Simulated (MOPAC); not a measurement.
Job for MOPAC: PM7 on HCl (SMILES Cl).

```
PM7 1SCF PRECISE CHARGE=0 THREADS=1
ClH

Cl    -0.16304302 1     0.37938654 1    -0.10163354 1
H      0.96354067 1    -0.22873307 1    -0.19614664 1
```

The log:

```
*******************************************************************************
 **                                                                           **
 **                              MOPAC v23.2.5                                **
 **                                                                           **
 *******************************************************************************
 ** MOPAC's Digital Object Identifier: https://doi.org/10.5281/zenodo.6511958 **
 **                                                                           **
 ** Please cite the open-source release paper for use of this MOPAC version:  **
 ** J. E. Moussa and J. J. P. Stewart (2026)                                  **
 ** MOPAC: An open-source semiempirical molecular orbital program             **
 ** J. Open Source Softw., 11(119), 8025, https://doi.org/10.21105/joss.08025 **
 *******************************************************************************

                              PM7 CALCULATION RESULTS

 *******************************************************************************
 *  PM7        - The PM7 Hamiltonian to be used
 *
 *
 *
 *                 CHARGE ON SYSTEM = 0
 *
 *
 *
 *  PRECISE    - TIGHTER CRITERIA TO BE USED
 *  1SCF       - DO 1 SCF AND THEN STOP
 *  THREADS=1  - MULTI-THREADING NOT USED
 *  T=         - A TIME OF 172800.0 SECONDS REQUESTED
 *  DUMP=N     - RESTART FILE WRITTEN EVERY 7200.0 SECONDS REQUESTED
 *******************************************************************************
PM7 1SCF PRECISE CHARGE=0 THREADS=1
 ClH

   ATOM   CHEMICAL          X               Y               Z
  NUMBER   SYMBOL      (ANGSTROMS)     (ANGSTROMS)     (ANGSTROMS)

     1      Cl         -0.16304302  *   0.37938654  *  -0.10163354  *
     2       H          0.96354067  *  -0.22873307  *  -0.19614664  *



          CARTESIAN COORDINATES

    NO.       ATOM           X           Y           Z

     1        Cl         -0.1630      0.3794     -0.1016
     2         H          0.9635     -0.2287     -0.1961

 General Reference for PM7:
 "Optimization of Parameters for Semiempirical Methods VI: More Modifications to the
 NDDO Approximations and Re-optimization of Parameters", J. J. P. Stewart, J. Mol. Mod., 1:32, 19 (2013)
 https://link.springer.com/article/10.1007/s00894-012-1667-x

           Empirical Formula: H Cl  =     2 atoms



      MOLECULAR POINT GROUP   :   C*v


      RHF CALCULATION, NO. OF DOUBLY OCCUPIED LEVELS = 4


 -------------------------------------------------------------------------------
 PM7 1SCF PRECISE CHARGE=0 THREADS=1
 ClH



     1SCF WAS SPECIFIED, SO BFGS WAS NOT USED
     SCF FIELD WAS ACHIEVED


                              PM7 CALCULATION
                                                       MOPAC v23.2.5 Linux




          FINAL HEAT OF FORMATION =        -20.44524 KCAL/MOL =     -85.54290 KJ/MOL


          COSMO AREA              =         54.58 SQUARE ANGSTROMS
          COSMO VOLUME            =         37.56 CUBIC ANGSTROMS

          IONIZATION POTENTIAL    =         11.720297 EV
          HOMO LUMO ENERGIES (EV) =        -11.720  2.009
          NO. OF FILLED LEVELS    =          4
          MOLECULAR WEIGHT        =         36.4609         POINT GROUP:  C*v

          MOLECULAR DIMENSIONS (Angstroms)

            Atom       Atom       Distance
            H     2   Cl     1     1.28372
            H     2   Cl     1     0.00000
           Cl     1    H     2     0.00000


          SCF CALCULATIONS        =          1





   ATOM   CHEMICAL          X               Y               Z
  NUMBER   SYMBOL      (ANGSTROMS)     (ANGSTROMS)     (ANGSTROMS)

     1      Cl         -0.16304302  *   0.37938654  *  -0.10163354  *
     2       H          0.96354067  *  -0.22873307  *  -0.19614664  *

                             CARTESIAN COORDINATES

   1   Cl       -0.163043020     0.379386540    -0.101633540
   2    H        0.963540670    -0.228733070    -0.196146640


           Empirical Formula: H Cl  =     2 atoms



      MOLECULAR POINT GROUP   :   C*v


                  EIGENVALUES
 -26.34739 -15.31717 -11.72030 -11.72030   2.00890  69.46162  69.70502  69.70502
  70.57095  70.57095


              NET ATOMIC CHARGES AND DIPOLE CONTRIBUTIONS

  ATOM NO.   TYPE          CHARGE      No. of ELECS.   s-Pop       p-Pop       d-Pop
    1         Cl          -0.222372        7.2224     1.98031     5.24101     0.00106
    2          H           0.222372        0.7776     0.77763
 DIPOLE           X         Y         Z       TOTAL
 POINT-CHG.     1.203    -0.650    -0.101     1.371
 HYBRID         0.353    -0.190    -0.030     0.402
 SUM            1.556    -0.840    -0.131     1.773


          ATOMIC ORBITAL ELECTRON POPULATIONS

     Atom    s        px        py        pz      x^2-y^2     xz        z^2       yz        xy
    1 Cl   1.98031   1.41552   1.82966   1.99583   0.00025   0.00006   0.00023   0.00002   0.00051
    2  H   0.77763

 **********************
 *                    *
 * JOB ENDED NORMALLY *
 *                    *
 **********************




 == MOPAC DONE ==
```

The run finished.

Cost: roughly 0.020 core-seconds.
